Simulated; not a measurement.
# CHAlO (singlet): one geometry, many settings at a displaced geometry (v1)

What do other methods and options give for CHAlO (singlet) at this geometry, and how long do they take?

Method: the settings change from run to run; program: unnamed code, Gaussian basis.

17 further runs of the same task are left out: 7 that didn't finish, 10 set aside as unsound or not needed.

## Step 1: The geometry

The geometry is a PBE0/def2-TZVP stationary point (not a proven minimum) with its atoms shifted at random (size 0.040 Å).

4 atoms, charge 0, spin multiplicity 1.

Atoms are counted from 1 here; the program's logs count them from 0.

Bond lengths: Al1–C2 2.212 Å, Al1–H4 1.622 Å, C2–O3 1.162 Å. Angles: C2–Al1–H4 83.7°, Al1–C2–O3 163.6°.

## Step 2: MP2 on RHF/def2-SVPD

in.yaml

```yaml
crystal:
  periodic: [false, false, false]
  atoms:
    - {symbol: Al, position_ang: [-0.012285, -0.121597, 1.424303]}
    - {symbol: C, position_ang: [-0.013118, 0.164499, -0.768762]}
    - {symbol: O, position_ang: [0.034846, -0.012854, -1.916643]}
    - {symbol: H, position_ang: [-0.067931, 1.498870, 1.457062]}
basis:
  gaussian: {orbitals: def2-SVPD}
magnetization: {spin_polarized: false}
correlation: {method: mp2, electrons: valence}
```

Run with:

```bash
dft run in.yaml --threads 1 --pin off --events-out ev --progress --plain --max-ram 2393MiB
```

The program printed:

```text
Functional definition: HF
  name "HF"
  cite "Fock, Z. Phys. 61, 126 (1930) doi:10.1007/BF01340294"
  parent pbe
  exchange = exact_x
  correlation = 0
716 factors; integrals over basis functions are off by at most 1.1e-3 eV
mean field evaluation 1: about -9658.4001 eV, gradient 2.8e1 eV
mean field evaluation 2: about -9658.4061 eV, gradient 2.8e1 eV
mean field evaluation 4: about -9660.2408 eV, gradient 2.6e0 eV
mean field evaluation 8: about -9660.2807 eV, gradient 8.7e-4 eV
mean field -9660.28073248 eV, -355.0087689452 hartree, gradient 2.9e-6 eV, S^2 0.000000; 1 other end points of the search recorded, 0 dependent functions left out; unrestricted orbitals would lower it
mean field evaluation 16: about -9660.2387 eV, gradient 2.8e0 eV
7 core orbitals not correlated: weight in the atoms' cores, before any rotation towards them, 1.000 or more for the frozen orbitals, at most 0.000 for the correlated occupied ones
reference -9660.28073248 eV, -355.0087689452 hartree; 7, 7 occupied and 61, 61 virtual orbitals, 716 factors
second order -10.09629894 eV of doubles, -0.00000000 eV of singles
Total energy: -9670.37703142 eV, -355.3798010877 hartree
```

Wall time 0.51 s (1 thread of Intel Xeon 6975P-C, shared host).

## Step 3: CCSD on RHF/cc-pVDZ

Edit in.yaml of step 2 so:

```diff
@@ -8,4 +8,4 @@
 basis:
-  gaussian: {orbitals: def2-SVPD}
+  gaussian: {orbitals: cc-pVDZ, point_charges: [{charge: 0.50, position_ang: [3.910, 0.997, 0.877]}]}
 magnetization: {spin_polarized: false}
-correlation: {method: mp2, electrons: valence}
+correlation: {method: ccsd, electrons: valence}
```

The command is unchanged.

The program printed:

```text
Functional definition: HF
  name "HF"
  cite "Fock, Z. Phys. 61, 126 (1930) doi:10.1007/BF01340294"
  parent pbe
  exchange = exact_x
  correlation = 0
486 factors; integrals over basis functions are off by at most 1.2e-3 eV
mean field evaluation 1: about -9663.4426 eV, gradient 2.5e1 eV
mean field evaluation 2: about -9663.4473 eV, gradient 2.5e1 eV
mean field evaluation 4: about -9664.9592 eV, gradient 2.5e0 eV
mean field evaluation 8: about -9664.9932 eV, gradient 6.3e-4 eV
mean field evaluation 16: about -9664.9910 eV, gradient 5.1e-1 eV
mean field evaluation 32: about -9658.3368 eV, gradient 3.0e1 eV
mean field -9664.99323077 eV, -355.1819500633 hartree, gradient 1.2e-6 eV, S^2 0.000000; 1 other end points of the search recorded, 0 dependent functions left out; unrestricted orbitals would lower it
7 core orbitals not correlated: weight in the atoms' cores, before any rotation towards them, 1.000 or more for the frozen orbitals, at most 0.000 for the correlated occupied ones
reference -9664.99323077 eV, -355.1819500633 hartree; 7, 7 occupied and 37, 37 virtual orbitals, 486 factors
second order -9.79576533 eV of doubles, -0.00000000 eV of singles
cycle   1  -9.78869813 eV  change    7.1e-3 eV  update   1.3e-1
cycle   2  -10.26534007 eV  change   -4.8e-1 eV  update   4.6e-2
cycle   3  -10.41605736 eV  change   -1.5e-1 eV  update   2.5e-2
cycle   4  -10.40305443 eV  change    1.3e-2 eV  update   6.3e-3
cycle   5  -10.40725242 eV  change   -4.2e-3 eV  update   2.6e-3
cycle   6  -10.40741463 eV  change   -1.6e-4 eV  update   9.7e-4
cycle   7  -10.40654070 eV  change    8.7e-4 eV  update   3.8e-4
cycle   8  -10.40654798 eV  change   -7.3e-6 eV  update   1.8e-4
cycle   9  -10.40657232 eV  change   -2.4e-5 eV  update   7.0e-5
cycle  10  -10.40654221 eV  change    3.0e-5 eV  update   4.3e-5
cycle  11  -10.40656136 eV  change   -1.9e-5 eV  update   2.6e-5
cycle  12  -10.40655783 eV  change    3.5e-6 eV  update   1.3e-5
Total energy: -9675.39978860 eV, -355.5643840097 hartree
```

Run time: 0.51 s. Hardware: 1 thread of Intel Xeon 6975P-C, shared host.

From the report: correlation -10.4066 eV; T1 0.021; largest double amplitude 0.10.

## Step 4: CCSD(T) on RHF/cc-pVDZ

Edit in.yaml of step 3 so:

```diff
@@ -8,4 +8,5 @@
 basis:
-  gaussian: {orbitals: cc-pVDZ, point_charges: [{charge: 0.50, position_ang: [3.910, 0.997, 0.877]}]}
+  gaussian: {orbitals: cc-pVDZ}
 magnetization: {spin_polarized: false}
-correlation: {method: ccsd, electrons: valence}
+correlation: {method: ccsd_t, electrons: outside_noble_gas, diis_vectors: 1}
+output: {forces: true}
```

The command is unchanged.

The program printed:

```text
Functional definition: HF
  name "HF"
  cite "Fock, Z. Phys. 61, 126 (1930) doi:10.1007/BF01340294"
  parent pbe
  exchange = exact_x
  correlation = 0
486 factors; integrals over basis functions are off by at most 1.2e-3 eV
mean field evaluation 1: about -9663.4716 eV, gradient 2.5e1 eV
mean field evaluation 2: about -9663.4761 eV, gradient 2.5e1 eV
mean field evaluation 4: about -9665.0451 eV, gradient 2.5e0 eV
mean field evaluation 8: about -9665.0788 eV, gradient 5.2e-4 eV
mean field evaluation 16: about -9665.0768 eV, gradient 5.0e-1 eV
mean field evaluation 32: about -9656.1146 eV, gradient 4.1e0 eV
mean field evaluation 64: about -9660.0285 eV, gradient 2.7e-4 eV
mean field -9665.07884018 eV, -355.1850961507 hartree, gradient 2.1e-6 eV, S^2 0.000000; 1 other end points of the search recorded, 0 dependent functions left out; unrestricted orbitals would lower it
7 core orbitals not correlated: weight in the atoms' cores, before any rotation towards them, 1.000 or more for the frozen orbitals, at most 0.000 for the correlated occupied ones
reference -9665.07884018 eV, -355.1850961507 hartree; 7, 7 occupied and 37, 37 virtual orbitals, 486 factors
second order -9.76542652 eV of doubles, -0.00000000 eV of singles
cycle   1  -9.76627186 eV  change   -8.5e-4 eV  update   1.3e-1
cycle   2  -10.23908249 eV  change   -4.7e-1 eV  update   4.6e-2
cycle   3  -10.28139706 eV  change   -4.2e-2 eV  update   2.4e-2
cycle   4  -10.35860547 eV  change   -7.7e-2 eV  update   1.2e-2
cycle   5  -10.36362533 eV  change   -5.0e-3 eV  update   6.2e-3
cycle   6  -10.37515551 eV  change   -1.2e-2 eV  update   2.8e-3
cycle   7  -10.37402097 eV  change    1.1e-3 eV  update   1.6e-3
cycle   8  -10.37698728 eV  change   -3.0e-3 eV  update   9.8e-4
cycle   9  -10.37667473 eV  change    3.1e-4 eV  update   5.5e-4
cycle  10  -10.37765088 eV  change   -9.8e-4 eV  update   2.7e-4
cycle  11  -10.37738977 eV  change    2.6e-4 eV  update   1.5e-4
cycle  12  -10.37756464 eV  change   -1.7e-4 eV  update   1.0e-4
cycle  13  -10.37749738 eV  change    6.7e-5 eV  update   6.5e-5
cycle  14  -10.37761395 eV  change   -1.2e-4 eV  update   3.6e-5
cycle  15  -10.37756489 eV  change    4.9e-5 eV  update   1.8e-5
cycle  16  -10.37758203 eV  change   -1.7e-5 eV  update   1.4e-5
cycle  17  -10.37757756 eV  change    4.5e-6 eV  update   9.1e-6
cycle  18  -10.37759189 eV  change   -1.4e-5 eV  update   5.8e-6
cycle  19  -10.37758472 eV  change    7.2e-6 eV  update   2.2e-6
perturbative correction -0.41529934 eV, -0.0152619692 hartree
the calculation of the forces begins
Total energy: -9675.87172424 eV, -355.5817273243 hartree
Atom 0 at    -0.012285    -0.121597     1.424303 Å, force     0.008557    -0.386716     0.647430 eV/Å
Atom 1 at    -0.013118     0.164499    -0.768762 Å, force     0.084037    -0.135642    -2.393676 eV/Å
Atom 2 at     0.034846    -0.012854    -1.916643 Å, force    -0.081065     0.248067     1.764366 eV/Å
Atom 3 at    -0.067931     1.498870     1.457062 Å, force    -0.011529     0.274291    -0.018120 eV/Å
Dipole moment:    -0.004449     0.047632    -0.359991 e Å
```

Run time: 1.4 s. Hardware: 1 thread of Intel Xeon 6975P-C, shared host.

From the report: correlation -10.7929 eV; T1 0.022; largest double amplitude 0.09.

## Step 5: HF/def2-mTZVP

Edit in.yaml of step 4 so:

```diff
@@ -8,5 +8,5 @@
 basis:
-  gaussian: {orbitals: cc-pVDZ}
+  gaussian: {orbitals: def2-mTZVP}
 magnetization: {spin_polarized: false}
-correlation: {method: ccsd_t, electrons: outside_noble_gas, diis_vectors: 1}
-output: {forces: true}
+hamiltonian: {xc: hf}
+output: {orbitals: {seedname: orbitals}}
```

The command is unchanged.

The program printed:

```text
Functional definition: HF
  name "HF"
  cite "Fock, Z. Phys. 61, 126 (1930) doi:10.1007/BF01340294"
  parent pbe
  exchange = exact_x
  correlation = 0
775 factors; their error is unknown
mean field evaluation 1: about -9663.7519 eV, gradient 2.8e1 eV
mean field evaluation 2: about -9664.4718 eV, gradient 2.5e1 eV
mean field evaluation 4: about -9665.5663 eV, gradient 5.0e-1 eV
mean field evaluation 8: about -9665.8514 eV, gradient 2.5e-1 eV
mean field evaluation 16: about -9661.6692 eV, gradient 4.6e0 eV
mean field evaluation 32: about -9665.5691 eV, gradient 1.9e-1 eV
mean field -9665.85151125 eV, -355.2134912888 hartree, gradient 2.4e-5 eV, S^2 0.000000; 0 other end points of the search recorded, 0 dependent functions left out
reference -9665.85151125 eV, -355.2134912888 hartree; 14, 14 occupied and 54, 54 virtual orbitals, 775 factors
Total energy: -9665.85151125 eV, -355.2134912888 hartree
```

Run time: 0.3 s. Hardware: 1 thread of Intel Xeon 6975P-C, shared host.

## Step 6: CCSDT on RHF/6-31G

Edit in.yaml of step 5 so:

```diff
@@ -8,5 +8,6 @@
 basis:
-  gaussian: {orbitals: def2-mTZVP}
+  gaussian: {orbitals: 6-31G}
 magnetization: {spin_polarized: false}
-hamiltonian: {xc: hf}
-output: {orbitals: {seedname: orbitals}}
+correlation: {method: ccsdt, electrons: outside_noble_gas, diis_vectors: 1}
+scf: {omitted_lower_state_checks: [cluster_reference]}
+output: {forces: true}
```

Same command.

The program printed:

```text
Functional definition: HF
  name "HF"
  cite "Fock, Z. Phys. 61, 126 (1930) doi:10.1007/BF01340294"
  parent pbe
  exchange = exact_x
  correlation = 0
these checks for a lower state are left out or cut short: cluster_reference
667 factors; integrals over basis functions are off by at most 1.3e-7 eV
mean field evaluation 1: about -9660.5730 eV, gradient 2.6e1 eV
mean field evaluation 2: about -9660.5855 eV, gradient 2.6e1 eV
mean field evaluation 4: about -9662.2238 eV, gradient 2.0e0 eV
mean field evaluation 8: about -9662.2478 eV, gradient 3.7e-4 eV
mean field -9662.24778779 eV, -355.0810568946 hartree, gradient 2.5e-6 eV, S^2 0.000000; 0 other end points of the search recorded, 0 dependent functions left out; unrestricted orbitals would lower it
7 core orbitals not correlated: weight in the atoms' cores, before any rotation towards them, 1.000 or more for the frozen orbitals, at most 0.000 for the correlated occupied ones
reference -9662.24778779 eV, -355.0810568946 hartree; 7, 7 occupied and 19, 19 virtual orbitals, 667 factors
second order -6.99203487 eV of doubles, -0.00000000 eV of singles
cycle   1  -6.61453976 eV  change    3.8e-1 eV  update   1.5e-1
cycle   2  -7.18620963 eV  change   -5.7e-1 eV  update   9.2e-2
cycle   3  -7.35865381 eV  change   -1.7e-1 eV  update   3.2e-2
cycle   4  -7.50985751 eV  change   -1.5e-1 eV  update   1.8e-2
cycle   5  -7.50656149 eV  change    3.3e-3 eV  update   9.2e-3
cycle   6  -7.52343471 eV  change   -1.7e-2 eV  update   7.0e-3
cycle   7  -7.52620603 eV  change   -2.8e-3 eV  update   4.1e-3
cycle   8  -7.53889947 eV  change   -1.3e-2 eV  update   3.1e-3
cycle   9  -7.53507516 eV  change    3.8e-3 eV  update   1.9e-3
cycle  10  -7.53821713 eV  change   -3.1e-3 eV  update   1.6e-3
cycle  11  -7.53838518 eV  change   -1.7e-4 eV  update   1.1e-3
cycle  12  -7.54113047 eV  change   -2.7e-3 eV  update   8.6e-4
cycle  13  -7.53979337 eV  change    1.3e-3 eV  update   4.9e-4
cycle  14  -7.54042639 eV  change   -6.3e-4 eV  update   4.3e-4
cycle  15  -7.54049734 eV  change   -7.1e-5 eV  update   2.8e-4
cycle  16  -7.54120056 eV  change   -7.0e-4 eV  update   2.2e-4
cycle  17  -7.54083096 eV  change    3.7e-4 eV  update   1.1e-4
cycle  18  -7.54093882 eV  change   -1.1e-4 eV  update   8.9e-5
cycle  19  -7.54098093 eV  change   -4.2e-5 eV  update   5.0e-5
cycle  20  -7.54106335 eV  change   -8.2e-5 eV  update   3.1e-5
cycle  21  -7.54103401 eV  change    2.9e-5 eV  update   1.5e-5
cycle  22  -7.54103887 eV  change   -4.9e-6 eV  update   7.8e-6
cycle  23  -7.54104396 eV  change   -5.1e-6 eV  update   3.2e-6
cycle  24  -7.54104213 eV  change    1.8e-6 eV  update   1.9e-6
cycle  25  -7.54104338 eV  change   -1.2e-6 eV  update   1.6e-6
the calculation of the forces begins
Total energy: -9669.78883117 eV, -355.3581851273 hartree
Atom 0 at    -0.012285    -0.121597     1.424303 Å, force     0.027262    -0.935783     0.656551 eV/Å
Atom 1 at    -0.013118     0.164499    -0.768762 Å, force    -0.033472     0.352996     0.446642 eV/Å
Atom 2 at     0.034846    -0.012854    -1.916643 Å, force     0.036747    -0.217386    -1.083696 eV/Å
Atom 3 at    -0.067931     1.498870     1.457062 Å, force    -0.030536     0.800172    -0.019497 eV/Å
Dipole moment:    -0.008095     0.084956    -0.301969 e Å
Checks for a lower state left out: cluster_reference
```

Run time: 4.7 s. Hardware: 1 thread of Intel Xeon 6975P-C, shared host.

From the report: correlation -7.5410 eV; T1 0.022; largest double amplitude 0.09.

## Step 7: The runs in one table

Where basis and cores are those of an earlier RCCSDT(Q)/cc-pVDZ run (-9675.9426 eV), and the state is the same kind, the miss against it is given.

| level | correlated | functions | energy (eV) | from RCCSDT(Q) (meV) | time |
| --- | --- | --- | --- | --- | --- |
| MP2 on RHF/def2-SVPD | valence | 75 | -9670.3770 |  | 0.51 s |
| CCSD on RHF/cc-pVDZ (beside a point charge) | valence | 51 | -9675.3998 |  | 0.51 s |
| CCSD(T) on RHF/cc-pVDZ | outside noble gas | 51 | -9675.8717 | 70.9 | 1.4 s |
| HF/def2-mTZVP |  | 68 | -9665.8515 |  | 0.3 s |
| CCSDT on RHF/6-31G | outside noble gas | 33 | -9669.7888 |  | 4.7 s |

## Step 8: Results

| quantity | value |
| --- | --- |
| runs | 5 |
| quickest | HF/def2-mTZVP, 0.3 s |
| slowest | CCSDT on RHF/6-31G, 4.7 s |

What this shows: Total energies in different bases, with other cores or another treatment of relativity can't be set against each other. CCSDT on RHF/6-31G took 16 times as long as HF/def2-mTZVP; the jobs differ in more than the method.
